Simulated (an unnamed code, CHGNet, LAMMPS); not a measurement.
# fcc Ni, cohesive energy

Reference value: 4.48 eV/atom (measured, static lattice: zero-point vibration energy added; as tabulated in Mejia-Rodriguez and Trickey (2018), arXiv:1807.09216).

```tsv
level (code)	value (eV/atom)	cell (Å³/atom)	error (eV/atom)
MEAM library.meam-Ni (LAMMPS)	4.45	10.90	-0.03
CHGNet 0.3.0	4.43	10.75	-0.05
LDA (unnamed code)	6.09	10.03	+1.61
BLYP (unnamed code)	3.89	11.45	-0.59
PBE (unnamed code)	4.76	10.89	+0.28
PBEsol (unnamed code)	5.47	10.38	+0.99
RPBE (unnamed code)	4.17	11.21	-0.31
PBE-D3(BJ) (unnamed code)	5.23	10.52	+0.75
PBEsol-D3(BJ) (unnamed code)	5.92	10.08	+1.44
r²SCAN (unnamed code)	4.65	10.52	+0.17
r²SCAN+rVV10 (unnamed code)	4.91	10.40	+0.43
r²SCAN0 (unnamed code)	2.87	10.68	-1.61
```

Leaving aside CHGNet 0.3.0 (doubt noted below), r²SCAN0 (doubt noted below): Of the ranked levels MEAM library.meam-Ni (-0.03 eV/atom) comes nearest. Farthest off among them: LDA (+1.61 eV/atom). Of the ranked levels only MEAM library.meam-Ni lands within 0.1 eV/atom.

Free atoms are spin-polarised, in the lowest state found; at levels without +SOC their spin–orbit coupling is left out. Spin-polarised runs: LDA (parallel moments), BLYP (parallel moments), PBE (parallel moments), PBEsol (parallel moments), RPBE (parallel moments), PBE-D3(BJ) (parallel moments), PBEsol-D3(BJ) (parallel moments), r²SCAN (parallel moments), r²SCAN+rVV10 (parallel moments), r²SCAN0 (parallel moments). CHGNet 0.3.0: free atoms can lie outside what these potentials were trained on. r²SCAN0: the free atom's electronic state is in doubt. Each level is taken at its own relaxed cell. Cutoffs and k meshes differ between the levels. The unnamed code's density-functional and Hartree–Fock values are scalar-relativistic unless marked +SOC, with PAW data made under PBE.

Empirical potentials (MEAM library.meam-Ni) are fitted to chosen data: where that held the value shown, agreement is built in, and what lay outside the fit can be far off. Machine-learned potentials (CHGNet 0.3.0) are trained on DFT data: a solid inside that data is no test of them.

Differences are worked out from the printed values.

The unnamed code is an electronic-structure program.
